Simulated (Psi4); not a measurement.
# C3H6S (propylene sulfide) at PBE0/6-31G(d) (spherical functions)

What is the vertical ionisation energy of C3H6S (propylene sulfide) at PBE0/6-31G* (spherical functions)? Input form: a Python script.

Program for the calculation: Psi4 1.11.

3 further runs of the same task are left out: 3 set aside as unsound or not needed.

**What was measured.**

NIST CCCBDB quotes, for the gas: dipole moment 1.95 D.

The runs below are set against these values where they give the same quantity.

## (1) The molecule

The species is C3H6S (10 atoms), meant as a singlet with charge 0. SMILES: `CC1CS1`. Geometry: relaxed at PBE0-D4/def2-TZVP.

Bond lengths: C1–C2 1.500 Å, C2–C3 1.478 Å, C2–S4 1.812 Å, C3–S4 1.804 Å, C1–H5 1.092 Å, C1–H6 1.092 Å, C1–H7 1.095 Å, C2–H8 1.087 Å, C3–H9 1.085 Å, C3–H10 1.084 Å. Some angles: C1–C2–C3 120.3°, C1–C2–S4 118.6°, C3–C2–S4 65.6°, C2–C3–S4 66.2°, C2–S4–C3 48.2°, C1–C2–H8 115.2°, C3–C2–H8 115.5°, S4–C2–H8 112.5°, C2–C1–H5 111.2°, C2–C1–H6 110.6°.

## (2) Energy and gradient at PBE0/6-31G(d) (spherical functions)

The input, c3h6s.xyz:

```xyz
10
C3H6S
C     -0.771860     0.975470     0.157190
C      0.084710    -0.040410    -0.537730
C      0.907840    -0.984260     0.246900
S     -0.485520    -1.759240    -0.597550
H     -1.605710     1.286790    -0.474650
H     -1.181030     0.564280     1.081900
H     -0.181470     1.864830     0.400890
H      0.518080     0.286930    -1.478850
H      0.825740    -0.939040     1.328110
H      1.889220    -1.255360    -0.126220
```

The input, run.py:

```python
import psi4

psi4.set_memory(2200000000)
psi4.set_num_threads(1)
psi4.set_output_file('c3h6s.out', False)

with open('c3h6s.xyz') as f:
    atoms = ''.join(f.readlines()[2:])
mol = psi4.geometry('0 1\n' + atoms + 'symmetry c1\nno_reorient\nno_com')

options = {'reference': 'rks', 'puream': True, 'e_convergence': 1e-09, 'd_convergence': 1e-08, 'scf_type': 'pk', 'dft_radial_points': 99, 'dft_spherical_points': 590}
psi4.set_options(options)

e_tot, wfn = psi4.gradient('pbe0/6-31G*', molecule=mol, return_wfn=True)
psi4.oeprop(wfn, 'MAYER_INDICES', 'MULLIKEN_CHARGES', 'DIPOLE')
print('gradient / Eh bohr^-1')
print(e_tot.np.round(6))
print(f'energy = {wfn.energy():.10f} Eh')
```

Run with:

```
$ python run.py
```

c3h6s.out:

```text
[...]
  Running in c1 symmetry.
[...]
  Nuclear repulsion =  161.000948939061118
[...]
  Multiplicity = 1
[...]
  Nalpha       = 20
  Nbeta        = 20
[...]
    Number of basis functions: 72
[...]
   @RKS iter   1:  -515.58427409820126   -7.68641e-02   8.68406e-03 DIIS/ADIIS
[...]
   @RKS iter  11:  -515.79829579961381   -9.09495e-12   9.70020e-09 DIIS
[...]
  @RKS Final Energy:  -515.79829579961381
   => Energetics <=
    Nuclear Repulsion Energy =            161.0009489390611179
    One-Electron Energy =               -1027.0470158768366673
    Two-Electron Energy =                 383.5315685399425547
    DFT Exchange-Correlation Energy =     -33.2837974017808023
    Empirical Dispersion Energy =           0.0000000000000000
    VV10 Nonlocal Energy =                  0.0000000000000000
    Total Energy =                       -515.7982957996138111
[...]
  -Total Gradient:
     Atom            X                  Y                   Z
    ------   -----------------  -----------------  -----------------
       1        0.000336465159    -0.001274461400    -0.000511231811
       2       -0.001073104515    -0.001883323578     0.001260748059
       3       -0.001578237800    -0.000585289289    -0.001198935452
       4        0.004572633612     0.006156753024     0.002061852137
       5        0.001624437098    -0.000548893167     0.001044784473
       6        0.000932317496     0.000475735812    -0.001738172287
       7       -0.000983354219    -0.001515409992    -0.000481894988
       8       -0.000908741079    -0.001151249019     0.001667502413
       9       -0.000500971283     0.000004039486    -0.002416833604
      10       -0.002421092367     0.000321771835     0.000314727720
[...]
 Multipole Moments:
 ------------------------------------------------------------------------------------
     Multipole            Electronic (a.u.)      Nuclear  (a.u.)        Total (a.u.)
 ------------------------------------------------------------------------------------
 L = 1.  Multiply by 2.5417464519 to convert [e a0] to [Debye]
 Dipole X            :         12.1255353          -11.6772791            0.4482562
 Dipole Y            :         51.0515061          -50.3321184            0.7193877
 Dipole Z            :         18.4375391          -18.2008216            0.2367175
 Magnitude           :                                                    0.8800497
[...]
  Mulliken Charges: (a.u.)
   Center  Symbol    Alpha    Beta     Spin     Total
       1     C     3.26040  3.26040  0.00000 -0.52079
       2     C     3.12688  3.12688  0.00000 -0.25376
       3     C     3.22578  3.22578  0.00000 -0.45156
       4     S     7.99740  7.99740  0.00000  0.00519
       5     H     0.40292  0.40292  0.00000  0.19416
       6     H     0.40350  0.40350  0.00000  0.19299
       7     H     0.40790  0.40790  0.00000  0.18421
       8     H     0.39203  0.39203  0.00000  0.21594
       9     H     0.39238  0.39238  0.00000  0.21524
      10     H     0.39081  0.39081  0.00000  0.21838
[...]
```

Standard output:

```text
gradient / Eh bohr^-1
[[ 3.360e-04 -1.274e-03 -5.110e-04]
 [-1.073e-03 -1.883e-03  1.261e-03]
 [-1.578e-03 -5.850e-04 -1.199e-03]
 [ 4.573e-03  6.157e-03  2.062e-03]
 [ 1.624e-03 -5.490e-04  1.045e-03]
 [ 9.320e-04  4.760e-04 -1.738e-03]
 [-9.830e-04 -1.515e-03 -4.820e-04]
 [-9.090e-04 -1.151e-03  1.668e-03]
 [-5.010e-04  4.000e-06 -2.417e-03]
 [-2.421e-03  3.220e-04  3.150e-04]]
energy = -515.7982957996 Eh
```

Wall time 16 s (1 thread of Intel Xeon 6975P-C (Granite Rapids), shared host); peak memory 1.3 GiB.

## (3) The doublet cation

The input, job.py:

```python
import psi4

psi4.set_memory(2200000000)
psi4.set_num_threads(1)
psi4.core.set_output_file('c3h6s.out', False)

geom = psi4.geometry("""
1 2
C     -0.771860     0.975470     0.157190
C      0.084710    -0.040410    -0.537730
C      0.907840    -0.984260     0.246900
S     -0.485520    -1.759240    -0.597550
H     -1.605710     1.286790    -0.474650
H     -1.181030     0.564280     1.081900
H     -0.181470     1.864830     0.400890
H      0.518080     0.286930    -1.478850
H      0.825740    -0.939040     1.328110
H      1.889220    -1.255360    -0.126220
units angstrom
symmetry c1
""")

psi4.set_options({
    'reference': 'uks',
    'puream': True,
    'e_convergence': 1e-09,
    'd_convergence': 1e-08,
    'scf_type': 'pk',
    'dft_radial_points': 99,
    'dft_spherical_points': 590,
    'maxiter': 100,
})

result, w = psi4.gradient("pbe0/6-31G*", return_wfn=True)
print('gradient / Eh bohr^-1')
print(result.np.round(6))
print(f'energy = {w.energy():.10f} Eh')
```

Run with:

```
$ python job.py
```

c3h6s.out:

```text
[...]
  Running in c1 symmetry.
[...]
  Nuclear repulsion =  161.000948939061118
[...]
  Multiplicity = 2
[...]
  Nalpha       = 20
  Nbeta        = 19
[...]
    Number of basis functions: 72
[...]
   @UKS iter   1:  -515.26894752879389    2.38462e-01   8.63009e-03 DIIS/ADIIS
[...]
   @UKS iter  16:  -515.47816536989217   -3.63798e-12   4.54252e-09 DIIS
[...]
   @S^2 Observed:                7.547866057E-01
[...]
  @UKS Final Energy:  -515.47816536989217
   => Energetics <=
    Nuclear Repulsion Energy =            161.0009489390611179
    One-Electron Energy =               -1016.6786788066418694
    Two-Electron Energy =                 373.2444811986896980
    DFT Exchange-Correlation Energy =     -33.0449167010011280
    Empirical Dispersion Energy =           0.0000000000000000
    VV10 Nonlocal Energy =                  0.0000000000000000
    Total Energy =                       -515.4781653698921673
[...]
 Multipole Moments:
 ------------------------------------------------------------------------------------
     Multipole            Electronic (a.u.)      Nuclear  (a.u.)        Total (a.u.)
 ------------------------------------------------------------------------------------
 L = 1.  Multiply by 2.5417464519 to convert [e a0] to [Debye]
 Dipole X            :         -0.7664148            1.1980457            0.4316310
 Dipole Y            :         -5.8060567            5.8491614            0.0431047
 Dipole Z            :         -2.1516995            2.1944892            0.0427897
 Magnitude           :                                                    0.4358833
[...]
  -Total Gradient:
     Atom            X                  Y                   Z
    ------   -----------------  -----------------  -----------------
       1        0.012639926350     0.002616410886    -0.000595278972
       2       -0.013734607797    -0.012693678271    -0.006408175062
       3       -0.000256966619    -0.011119082693     0.002604673947
       4        0.002896121850     0.008285611107     0.000848663139
       5        0.000591280629    -0.001299538900     0.000977513350
       6        0.000905682405    -0.001934498561    -0.003062499772
       7       -0.003698814274     0.001817383410     0.001200764154
       8        0.001489811099     0.002687067335     0.007031284457
       9        0.002048851559     0.005335532800    -0.004925916987
      10       -0.002881158123     0.006304449797     0.002331406013
[...]
```

On the terminal:

```text
gradient / Eh bohr^-1
[[ 0.01264   0.002616 -0.000595]
 [-0.013735 -0.012694 -0.006408]
 [-0.000257 -0.011119  0.002605]
 [ 0.002896  0.008286  0.000849]
 [ 0.000591 -0.0013    0.000978]
 [ 0.000906 -0.001934 -0.003062]
 [-0.003699  0.001817  0.001201]
 [ 0.00149   0.002687  0.007031]
 [ 0.002049  0.005336 -0.004926]
 [-0.002881  0.006304  0.002331]]
energy = -515.4781653699 Eh
```

Run time: 27 s. Hardware: 1 thread of Intel Xeon 6975P-C (Granite Rapids), shared host; peak memory 1.3 GiB.

## (4) Summary of results

At PBE0/6-31G* (spherical functions):

| quantity | value |
| --- | --- |
| singlet C3H6S: total energy | -515.79830 Eh |
| singlet C3H6S: dipole moment | 2.24 D |
| singlet C3H6S: HOMO energy | -6.34 eV |
| singlet C3H6S: LUMO energy | 0.64 eV |
| singlet C3H6S: HOMO–LUMO gap | 6.98 eV |
| singlet C3H6S: largest force on an atom | 0.408 eV/Å |
| doublet cation: total energy | -515.47817 Eh |
| doublet cation: HOMO energy (highest over α and β) | -14.95 eV |
| doublet cation: LUMO energy (lowest over α and β) | -10.98 eV |
| doublet cation: ⟨S²⟩ | 0.755 |
| doublet cation: largest force on an atom | 1.017 eV/Å |
| vertical ionisation energy (to the doublet cation) | 8.711 eV |

In words: Removing an electron at fixed nuclei costs 8.71 eV (201 kcal/mol). The largest force (singlet C3H6S) is 0.41 eV/Å: the shape isn't a stationary point for this species at this level. −ε(HOMO) before ionisation, 6.34 eV, is 2.37 eV below this ionisation energy. At PBE0/6-31G*: Experiment gives 1.95 D for the dipole moment (NIST CCCBDB), so the computed value is 0.29 D (15 %) too high.
